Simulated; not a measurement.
# C7H8: one molecule under many settings

How do the results and run time of C7H8 respond when the settings are drawn wide?

Computed with an electronic-structure code, Gaussian basis. Level: the settings change from run to run.

## 1. The geometry

The structure was relaxed beforehand with PBE0-D4 in a triple-zeta def2 set.

15 atoms, charge 0, spin multiplicity 1.

Atoms are counted from 1 here; the program's logs count them from 0.

Bond lengths: C1–C2 1.482 Å, C1–H8 1.095 Å, C1–H9 1.089 Å, C1–H10 1.095 Å, C2–C3 1.342 Å, C2–H11 1.088 Å, C3–C4 1.461 Å, C3–C7 1.462 Å, C4–C5 1.349 Å, C4–H12 1.080 Å, C5–C6 1.461 Å, C5–H13 1.082 Å, C6–C7 1.348 Å, C6–H14 1.082 Å, C7–H15 1.081 Å. Angles: C2–C1–H8 110.4°, C2–C1–H9 112.5°, C2–C1–H10 110.4°, H8–C1–H9 108.5°, H8–C1–H10 106.2°, H9–C1–H10 108.5°, C1–C2–C3 126.5°, C1–C2–H11 116.2°, C3–C2–H11 117.3°, C2–C3–C4 128.6°, C2–C3–C7 125.1°, C4–C3–C7 106.3°, C3–C4–C5 107.7°, C3–C4–H12 125.6°, C5–C4–H12 126.7°, C4–C5–C6 109.2°, C4–C5–H13 126.1°, C6–C5–H13 124.6° and more.

## 2. PBE-QIDH/def2-mTZVP

Set apart from the defaults: density fitting with cc-pVTZ-jkfit, a grid of angular degree 23, the search for lower states set to light.

in.yaml reads:

```yaml
crystal:
  periodic: [false, false, false]
  atoms:
    - {symbol: C, position_ang: [0.463619, -1.700211, 1.666020]}
    - {symbol: C, position_ang: [-0.118528, -1.347530, 0.349321]}
    - {symbol: C, position_ang: [-0.136534, -0.130441, -0.216399]}
    - {symbol: C, position_ang: [0.397814, 1.125430, 0.305216]}
    - {symbol: C, position_ang: [0.149955, 2.087506, -0.608047]}
    - {symbol: C, position_ang: [-0.548621, 1.499930, -1.748755]}
    - {symbol: C, position_ang: [-0.720736, 0.182698, -1.520006]}
    - {symbol: H, position_ang: [-0.302390, -2.131198, 2.319423]}
    - {symbol: H, position_ang: [0.905088, -0.841665, 2.170275]}
    - {symbol: H, position_ang: [1.234609, -2.469257, 1.549569]}
    - {symbol: H, position_ang: [-0.575237, -2.163642, -0.207561]}
    - {symbol: H, position_ang: [0.899475, 1.249949, 1.253190]}
    - {symbol: H, position_ang: [0.419565, 3.131908, -0.523306]}
    - {symbol: H, position_ang: [-0.867691, 2.047640, -2.625154]}
    - {symbol: H, position_ang: [-1.200390, -0.541107, -2.163787]}
basis:
  gaussian: {orbitals: def2-mTZVP, fitting: {mean_field: cc-pVTZ-jkfit}, final_grid: {core_spheres: 8, valence_spheres: 7, degree: 23}}
hamiltonian: {xc: {name: PBE-QIDH}}
scf: {lower_state_search: light}
output: {forces: true}
```

Command:

```sh
dft run in.yaml --threads 2 --pin off --events-out ev --progress --plain --max-ram 32768MiB --backend cpu
```

What it wrote, cut to the lines that bear on the results:

```text
Functional definition: PBE-QIDH
  name "PBE-QIDH"
  cite "Brémond, Sancho-García, Pérez-Jiménez & Adamo, J. Chem. Phys. 141, 031101 (2014) doi:10.1063/1.4890314"
  cite "Perdew, Burke & Ernzerhof, Phys. Rev. Lett. 77, 3865 (1996) doi:10.1103/PhysRevLett.77.3865"
[...]
793 factors; integrals over basis functions are off by at most 1.4e-1 eV
[...]
mean field -7368.25484895 eV, -270.7783713165 hartree, gradient 4.1e-6 eV, S^2 0.000000; 0 other end points of the search recorded, 0 dependent functions left out
7 core orbitals not correlated: weight in the atoms' cores, before any rotation towards them, 1.000 or more for the frozen orbitals, at most 0.000 for the correlated occupied ones
reference -7368.25486231 eV, -270.7783718073 hartree; 18, 18 occupied and 132, 132 virtual orbitals, 793 factors
second order -28.60561456 eV of doubles, -0.00000000 eV of singles
[...]
Total energy: -7377.79006716 eV, -271.1287841225 hartree
Atom 0 at     0.463619    -1.700211     1.666020 Å, force     0.047201    -0.107132     0.141723 eV/Å
Atom 1 at    -0.118528    -1.347530     0.349321 Å, force    -0.054107     0.022764    -0.118113 eV/Å
Atom 2 at    -0.136534    -0.130441    -0.216399 Å, force     0.011169    -0.068645     0.051868 eV/Å
Atom 3 at     0.397814     1.125430     0.305216 Å, force     0.012901     0.045977     0.005201 eV/Å
Atom 4 at     0.149955     2.087506    -0.608047 Å, force     0.025693     0.019291     0.041110 eV/Å
Atom 5 at    -0.548621     1.499930    -1.748755 Å, force    -0.025898    -0.026837    -0.040636 eV/Å
Atom 6 at    -0.720736     0.182698    -1.520006 Å, force    -0.010418     0.027735    -0.031850 eV/Å
Atom 7 at    -0.302390    -2.131198     2.319423 Å, force     0.120223     0.097391    -0.106961 eV/Å
Atom 8 at     0.905088    -0.841665     2.170275 Å, force    -0.071346    -0.137616    -0.080904 eV/Å
Atom 9 at     1.234609    -2.469257     1.549569 Å, force    -0.114590     0.149008     0.009669 eV/Å
Atom 10 at    -0.575237    -2.163642    -0.207561 Å, force     0.059627     0.093237     0.077765 eV/Å
Atom 11 at     0.899475     1.249949     1.253190 Å, force    -0.057527    -0.001244    -0.113407 eV/Å
Atom 12 at     0.419565     3.131908    -0.523306 Å, force    -0.035277    -0.132909    -0.012726 eV/Å
Atom 13 at    -0.867691     2.047640    -2.625154 Å, force     0.039767    -0.068003     0.110379 eV/Å
Atom 14 at    -1.200390    -0.541107    -2.163787 Å, force     0.052582     0.086984     0.066882 eV/Å
Dipole moment:     0.029002    -0.245874     0.165010 e Å
```

Run time: 6 s. Hardware: 2 threads of AMD EPYC 7R13, shared host.

Largest force 0.188 eV/Å, dipole 1.43 D.

## 3. B2PLYP/6-31++G**

This run has charge +1, multiplicity 2.

in.yaml: that of step 2 with these lines changed.

```diff
@@ -19,5 +19,5 @@
 basis:
-  gaussian: {orbitals: def2-mTZVP, fitting: {mean_field: cc-pVTZ-jkfit}, final_grid: {core_spheres: 8, valence_spheres: 7, degree: 23}}
-hamiltonian: {xc: {name: PBE-QIDH}}
-scf: {lower_state_search: light}
-output: {forces: true}
+  gaussian: {orbitals: "6-31++G**"}
+total_charge: 1
+magnetization: {spin_polarized: true, initial_magnetization: 1}
+hamiltonian: {xc: {name: B2PLYP}}
```

Same command.

What it wrote, cut to the lines that bear on the results:

```text
Functional definition: B2PLYP
  name "B2PLYP"
  cite "Grimme, J. Chem. Phys. 124, 034108 (2006) doi:10.1063/1.2148954"
  cite "Becke, Phys. Rev. A 38, 3098 (1988) doi:10.1103/PhysRevA.38.3098"
  cite "Lee, Yang & Parr, Phys. Rev. B 37, 785 (1988) doi:10.1103/PhysRevB.37.785"
[...]
1637 factors; integrals over basis functions are off by at most 1.1e-3 eV
[...]
mean field -7364.31095618 eV, -270.6334359304 hartree, gradient 8.3e-6 eV, S^2 0.773056; 4 other end points of the search recorded, 0 dependent functions left out
7 core orbitals not correlated: weight in the atoms' cores, before any rotation towards them, 1.000 or more for the frozen orbitals, at most 0.000 for the correlated occupied ones
reference -7364.31119053 eV, -270.6334445426 hartree; 18, 17 occupied and 156, 157 virtual orbitals, 1637 factors
second order -30.00353853 eV of doubles, -0.00000000 eV of singles
Total energy: -7372.41214594 eV, -270.9311491627 hartree
```

It took 17 s on 2 threads of AMD EPYC 7R13, shared host.

⟨S²⟩ 0.773.

## 4. BHLYP/6-31++G**

Set apart from the defaults: atoms shaken by 0.08 Å.

in.yaml reads:

```yaml
crystal:
  periodic: [false, false, false]
  atoms:
    - {symbol: C, position_ang: [0.335649, -1.726246, 1.573077]}
    - {symbol: C, position_ang: [-0.103738, -1.308230, 0.231529]}
    - {symbol: C, position_ang: [-0.103096, -0.099168, -0.269318]}
    - {symbol: C, position_ang: [0.260846, 1.036590, 0.242869]}
    - {symbol: C, position_ang: [0.123946, 2.146168, -0.469887]}
    - {symbol: C, position_ang: [-0.544498, 1.669761, -1.776195]}
    - {symbol: C, position_ang: [-0.845096, 0.297367, -1.639336]}
    - {symbol: H, position_ang: [-0.289098, -2.083508, 2.456331]}
    - {symbol: H, position_ang: [0.971011, -0.889353, 2.278033]}
    - {symbol: H, position_ang: [1.212199, -2.541429, 1.694938]}
    - {symbol: H, position_ang: [-0.430625, -2.086800, -0.183246]}
    - {symbol: H, position_ang: [0.867508, 1.367384, 1.103015]}
    - {symbol: H, position_ang: [0.374297, 3.097778, -0.602050]}
    - {symbol: H, position_ang: [-0.874357, 2.145508, -2.580572]}
    - {symbol: H, position_ang: [-1.178190, -0.573981, -2.142211]}
basis:
  gaussian: {orbitals: "6-31++G**"}
hamiltonian: {xc: {name: BHLYP}}
output: {forces: true}
```

Same command.

What it wrote, cut to the lines that bear on the results:

```text
Functional definition: BHLYP
  name "BHLYP"
  cite "Becke, J. Chem. Phys. 98, 1372 (1993) doi:10.1063/1.464304"
  cite "Becke, Phys. Rev. A 38, 3098 (1988) doi:10.1103/PhysRevA.38.3098"
  cite "Lee, Yang & Parr, Phys. Rev. B 37, 785 (1988) doi:10.1103/PhysRevB.37.785"
[...]
1630 factors; integrals over basis functions are off by at most 1.1e-3 eV
[...]
mean field -7379.75845896 eV, -271.2011211867 hartree, gradient 3.7e-5 eV, S^2 0.000000; 0 other end points of the search recorded, 0 dependent functions left out
[...]
reference -7379.75871936 eV, -271.2011307564 hartree; 25, 25 occupied and 156, 156 virtual orbitals, 1630 factors
Total energy: -7379.75871936 eV, -271.2011307564 hartree
Atom 0 at     0.335649    -1.726246     1.573077 Å, force     5.336839     0.582424     6.159878 eV/Å
Atom 1 at    -0.103738    -1.308230     0.231529 Å, force     2.313737     3.195653     5.140560 eV/Å
[...]
Atom 5 at    -0.544498     1.669761    -1.776195 Å, force    -0.407052    -5.977214     4.012084 eV/Å
Atom 6 at    -0.845096     0.297367    -1.639336 Å, force     3.813976     1.976117     2.984480 eV/Å
Atom 7 at    -0.289098    -2.083508     2.456331 Å, force    -0.482685     0.411796    -2.141156 eV/Å
Atom 8 at     0.971011    -0.889353     2.278033 Å, force    -1.936632    -1.589911    -2.541604 eV/Å
Atom 9 at     1.212199    -2.541429     1.694938 Å, force    -2.102949     1.430871    -1.391395 eV/Å
Atom 10 at    -0.430625    -2.086800    -0.183246 Å, force    -3.007944    -5.782771    -4.485065 eV/Å
Atom 11 at     0.867508     1.367384     1.103015 Å, force    -0.477258    -1.882273     0.335949 eV/Å
Atom 12 at     0.374297     3.097778    -0.602050 Å, force     1.565747     3.852842     1.397490 eV/Å
Atom 13 at    -0.874357     2.145508    -2.580572 Å, force    -1.050630     2.692488    -3.107426 eV/Å
Atom 14 at    -1.178190    -0.573981    -2.142211 Å, force    -0.700191     0.285691    -1.225680 eV/Å
Dipole moment:     0.068411    -0.159159     0.123091 e Å
```

It took 6.5 s on 2 threads of AMD EPYC 7R13, shared host.

Largest force 11.686 eV/Å, dipole 1.02 D.

## 5. B97M-V/cc-pVDZ

in.yaml reads:

```yaml
crystal:
  periodic: [false, false, false]
  atoms:
    - {symbol: C, position_ang: [0.463619, -1.700211, 1.666020]}
    - {symbol: C, position_ang: [-0.118528, -1.347530, 0.349321]}
    - {symbol: C, position_ang: [-0.136534, -0.130441, -0.216399]}
    - {symbol: C, position_ang: [0.397814, 1.125430, 0.305216]}
    - {symbol: C, position_ang: [0.149955, 2.087506, -0.608047]}
    - {symbol: C, position_ang: [-0.548621, 1.499930, -1.748755]}
    - {symbol: C, position_ang: [-0.720736, 0.182698, -1.520006]}
    - {symbol: H, position_ang: [-0.302390, -2.131198, 2.319423]}
    - {symbol: H, position_ang: [0.905088, -0.841665, 2.170275]}
    - {symbol: H, position_ang: [1.234609, -2.469257, 1.549569]}
    - {symbol: H, position_ang: [-0.575237, -2.163642, -0.207561]}
    - {symbol: H, position_ang: [0.899475, 1.249949, 1.253190]}
    - {symbol: H, position_ang: [0.419565, 3.131908, -0.523306]}
    - {symbol: H, position_ang: [-0.867691, 2.047640, -2.625154]}
    - {symbol: H, position_ang: [-1.200390, -0.541107, -2.163787]}
basis:
  gaussian: {orbitals: cc-pVDZ}
hamiltonian: {xc: {name: B97M-V}}
output: {forces: true}
```

Launched as before.

What it wrote, cut to the lines that bear on the results:

```text
Functional definition: B97M-V
  name "B97M-V"
  cite "Mardirossian & Head-Gordon, J. Chem. Phys. 142, 074111 (2015) doi:10.1063/1.4907719"
  cite "Becke, J. Chem. Phys. 107, 8554 (1997) doi:10.1063/1.475007"
  cite "Vydrov & Van Voorhis, J. Chem. Phys. 133, 244103 (2010) doi:10.1063/1.3521275"
  # Of w^i u^j: cxij and so on, Table III.
[...]
  gx(w, u) = cx00 + cx01*u + cx02*u^2 + (cx10 + cx11*u)*w
  gss(w, u) = css00 + css02*u^2 + css10*w + (css32*w^3 + css42*w^4)*u^2
  gos(w, u) = cos00 + cos01*u + cos03*u^3 + cos10*w + cos32*w^3*u^2
[...]
      + integral(e_c_pw_mod_opposite_spin*gos(b97_w_opposite, b97_u_opposite)) + vv10(b, c)
1724 factors; their error is unknown
[...]
mean field -7389.21243358 eV, -271.5485483461 hartree, gradient 5.1e-5 eV, S^2 0.000000; 0 other end points of the search recorded, 0 dependent functions left out
[...]
Atom 5 at    -0.548621     1.499930    -1.748755 Å, force     0.047634     0.306823    -0.039120 eV/Å
Atom 6 at    -0.720736     0.182698    -1.520006 Å, force    -0.014719    -0.293858     0.099586 eV/Å
Atom 7 at    -0.302390    -2.131198     2.319423 Å, force    -0.054792    -0.067944     0.091272 eV/Å
Atom 8 at     0.905088    -0.841665     2.170275 Å, force     0.057149     0.090465     0.075864 eV/Å
Atom 9 at     1.234609    -2.469257     1.549569 Å, force     0.076611    -0.096841     0.024476 eV/Å
Atom 10 at    -0.575237    -2.163642    -0.207561 Å, force    -0.059076    -0.113128    -0.069224 eV/Å
Atom 11 at     0.899475     1.249949     1.253190 Å, force     0.061300     0.007191     0.120294 eV/Å
Atom 12 at     0.419565     3.131908    -0.523306 Å, force     0.029896     0.129747     0.003446 eV/Å
Atom 13 at    -0.867691     2.047640    -2.625154 Å, force    -0.036072     0.076516    -0.103968 eV/Å
Atom 14 at    -1.200390    -0.541107    -2.163787 Å, force    -0.055860    -0.098126    -0.069357 eV/Å
Dipole moment:     0.033439    -0.254597     0.177720 e Å
```

Wall time 9.5 s (2 threads of AMD EPYC 7R13, shared host).

Largest force 0.421 eV/Å, dipole 1.50 D.

[end of part 1 of 2]
